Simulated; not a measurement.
## How well does each level of theory give the magnetic moment of hcp Co?

Reference value: 1.57 μB (measured, temperature not stated, spin, per atom, our sources range from 1.52 to 1.58; as tabulated in Fu and Singh (2018), arXiv:1808.09261).

Q: What do LDA, BLYP, PBE, revPBE, RPBE, PBE-D3(BJ), r²SCAN+rVV10, B3LYP (VWN-RPA form), HSE06, PBE0, r²SCANh, Hartree–Fock give, and how far is each from the reference?

A: 
```csv
level (code),value (μB),cell (Å³/atom),difference (μB)
LDA,1.51,10.01,-0.06
BLYP,1.62,11.35,+0.05
PBE,1.62,10.86,+0.05
revPBE,1.63,11.08,+0.06
RPBE,1.64,11.16,+0.07
PBE-D3(BJ),1.60,10.55,+0.03
r²SCAN+rVV10,1.75,10.53,+0.18
B3LYP (VWN-RPA form),1.77,11.05,+0.20
HSE06,2.11,11.98,+0.54
PBE0,2.09,11.81,+0.52
r²SCANh,1.77,10.56,+0.20
Hartree–Fock,2.41,10.63,+0.84
```

Once the reference is moved by up to 0.10 μB (a margin picked here for doubts on the reference and the settings, and for temperature and zero-point motion) and values within 0.02 μB count as equal, the nearest can be PBE-D3(BJ) (+0.03 μB), BLYP (+0.05 μB), PBE (+0.05 μB), revPBE (+0.06 μB), LDA (-0.06 μB) or RPBE (+0.07 μB). Farthest off among them: Hartree–Fock (+0.84 μB). Within 0.4 μB: LDA, BLYP, PBE, revPBE, RPBE, PBE-D3(BJ), r²SCAN+rVV10, B3LYP (VWN-RPA form), r²SCANh.

Computed moments are spin moments: for ferromagnetic elements the cell's total per atom, else within a sphere about the site; measured ones can hold an orbital part. Other magnetic orders were not compared. HSE06 and PBE0 relaxed to cells stretched along c (c = 4.45 and 4.42 Å, against 4.03 Å in PBE, at nearly the same a) on a 12×12×8 k mesh. They may have ended in another, higher-spin state, so their large moments may not be those of the functionals' ground states. Spin-polarised runs: LDA (parallel moments), BLYP (parallel moments), PBE (parallel moments), revPBE (parallel moments), RPBE (parallel moments), PBE-D3(BJ) (parallel moments), r²SCAN+rVV10 (parallel moments), B3LYP (VWN-RPA form) (parallel moments), HSE06 (parallel moments), PBE0 (parallel moments), r²SCANh (parallel moments), Hartree–Fock (parallel moments). Hartree–Fock: exact exchange on metals is sensitive to the k mesh and can open a false gap. Hartree–Fock: the PAW data were made under another functional than the one run. Hartree–Fock: the run warned that the count of filled bands differs between k points. Values are at the level's own equilibrium cell; Hartree–Fock at the r²SCAN cell. Cutoffs and k meshes differ between the levels. The program's density-functional and Hartree–Fock values are scalar-relativistic unless marked +SOC, with PAW data made under PBE.

Differences are worked out from the printed values.

The program is an electronic-structure code.
